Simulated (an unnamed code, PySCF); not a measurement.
Enthalpy of formation at 298 K by atomisation: 6 cases among organics with oxygen, in kcal/mol. Geometries: B3LYP-D3(BJ)/def2-TZVP minima from the unnamed code, one conformer each, not searched for the lowest. Frequencies are from the unnamed code or PySCF. Cores are frozen in the correlated levels unless marked. UHF or UKS for open shells. Spin-orbit coupling is left out. No relativistic terms. Rows marked 298 K are enthalpies with B3LYP-D3(BJ) harmonic zero-point and thermal terms. Enthalpies of formation rest on the atoms' values in the G2/97 table (older ones for B and Si), with no core term in the frozen-core levels. Measured values: CRC Handbook, as tabulated in the package chemicals; G2/97 table in ASE (Curtiss et al.); they hold spin-orbit effects, and any other conformers, which all levels lack, and core correlation, which the frozen-core levels lack.

The cases are all of a share (6 cases) of this class's members that had been run, up to Cl and in the lowest spin state found, with a value in the tables named; none was left out for the size of its error. G2/97, CRC and CCCBDB values are older and unchecked. Left out: elements, atoms, ions and triplets as subjects, saddle points, species that the lists mark as multireference, runs with a caution of the program, species without sound frequencies, values on which two tables part by over 2 kcal/mol and one that later work revised.

```json
[
 {"species (SMILES)": "CCCCCO", "measured": "-70.4 (CRC Handbook)"},
 {"species (SMILES)": "CCC(O)CC", "measured": "-75.3 (CRC Handbook)"},
 {"species (SMILES)": "CCCCC=O", "measured": "-54.6 (CRC Handbook)"},
 {"species (SMILES)": "CCOC [methoxyethane]", "measured": "-51.7 (G2/97 table)"},
 {"species (SMILES)": "COC(C)C", "measured": "-60.2 (CRC Handbook)"},
 {"species (SMILES)": "CC(C)CCO", "measured": "-71.9 (CRC Handbook)"}
]
```

Problem. How does PBE/def2-TZVPD (unnamed code) fare on this set: sign, size and spread of its errors?

Solution. PBE lies above in 0 of 6 cases and within 1 kcal/mol in 0; its mean signed error is -19.08, the median -18.35, the mean absolute error 19.08, and the range -26.7 to -14.6 kcal/mol.
```json
[
 {"species (SMILES)": "CCCCCO", "error of PBE/def2-TZVPD (unnamed code)": "-20.0"},
 {"species (SMILES)": "CCC(O)CC", "error of PBE/def2-TZVPD (unnamed code)": "-18.3"},
 {"species (SMILES)": "CCCCC=O", "error of PBE/def2-TZVPD (unnamed code)": "-26.7"},
 {"species (SMILES)": "CCOC [methoxyethane]", "error of PBE/def2-TZVPD (unnamed code)": "-14.6"},
 {"species (SMILES)": "COC(C)C", "error of PBE/def2-TZVPD (unnamed code)": "-16.5"},
 {"species (SMILES)": "CC(C)CCO", "error of PBE/def2-TZVPD (unnamed code)": "-18.4"}
]
```
